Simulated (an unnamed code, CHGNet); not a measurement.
How well does each level of theory give the equilibrium lattice constant a of 1T (CdI2-type) HfSe2?

Reference value: 3.748 Å (measured, temperature not stated, no zero-point or thermal correction; as tabulated in Björkman (2014), arXiv:1406.2436).

**Question.** What do CHGNet 0.3.0, LDA, PBE, PBE+SOC, PBEsol, PBEsol+SOC, r²SCAN, HSE06, PBE0 give, and how far is each from the reference?

**Answer.** 
```
level (code)         value (Å)  difference (%)
-------------------  ---------  --------------
CHGNet 0.3.0             3.775           +0.72
LDA (unnamed code)             3.666           -2.19
PBE (unnamed code)             3.773           +0.67
PBE+SOC (unnamed code)         3.770           +0.59
PBEsol (unnamed code)          3.704           -1.17
PBEsol+SOC (unnamed code)      3.701           -1.25
r²SCAN (unnamed code)          3.773           +0.67
HSE06 (unnamed code)           3.770           +0.59
PBE0 (unnamed code)            3.770           +0.59
```

The reference's temperature isn't stated, so close values are not ranked against it. Off by more than 1.25 %, or 1.75 % on the side where a correction would as a rule narrow the miss (bounds picked here): LDA (-2.19 %).

The measured value isn't corrected to a static lattice, so vibrations enter the comparison.  Density-functional levels without +SOC have no spin–orbit coupling. LDA: LDA has no dispersion term either, though it tends to give short spacings of layers, chains or molecules. CHGNet 0.3.0, PBE, PBE+SOC, r²SCAN, HSE06, PBE0: for a layered or molecular solid the relaxed cell lies over 5 % above the published volume, where the minimum can be shallow. PBE, PBE+SOC, PBEsol, PBEsol+SOC, r²SCAN, HSE06, PBE0: the cell comes from a level without a dispersion term, which matters for the spacing of layers, chains or molecules. Cutoffs and k meshes differ between the levels. The unnamed code's density-functional and Hartree–Fock values are scalar-relativistic unless marked +SOC, with PAW data made under PBE.

Machine-learned potentials (CHGNet 0.3.0) are trained on DFT data: a solid inside that data is no test of them.

Differences are worked out from the printed values.

The unnamed code is a quantum-chemistry and plane-wave program.
